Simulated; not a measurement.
A calculation on fcc Ag returned lattice constant a 4.104 Å, bulk modulus 104 GPa, cohesive energy 2.87 eV/atom.

For reference: lattice constant a 4.062 Å (measured, static lattice: zero-point anharmonic expansion removed, our sources range from 4.056 to 4.063; as tabulated in Mejia-Rodriguez and Trickey (2018), arXiv:1807.09216); bulk modulus 110 GPa (measured, corrected for temperature and zero-point phonon effects, our sources range from 104 to 111; as tabulated in Levämäki et al. (2014), arXiv:1402.3671); cohesive energy 2.97 ± 0.008 eV/atom (measured, from 0 K enthalpies of formation; zero-point vibration energy (9/8 kB θD) added; as tabulated in Csonka et al. (2009), arXiv:0903.4037).

### Question
Which level of theory produced these numbers?
(A) r²SCAN
(B) BLYP
(C) r²SCAN+rVV10
(D) LDA

### Answer
A, r²SCAN

The others give: LDA 4.001 Å, 139 GPa, 3.64 eV/atom; BLYP 4.256 Å, 68.9 GPa, 1.93 eV/atom; r²SCAN+rVV10 4.076 Å, 113 GPa, 3.17 eV/atom.

Unless a cell is named, each level is at its own relaxed cell (BLYP 19.27, LDA 16.01, r²SCAN 17.28, r²SCAN+rVV10 16.93 Å³/atom).

Caveats: BLYP's cell is over a tenth larger in volume than the measured one; the phase is the same (fcc), and the excess is the functional's own miss. The program's density-functional and Hartree–Fock values are scalar-relativistic unless marked +SOC, with PAW data made under PBE.
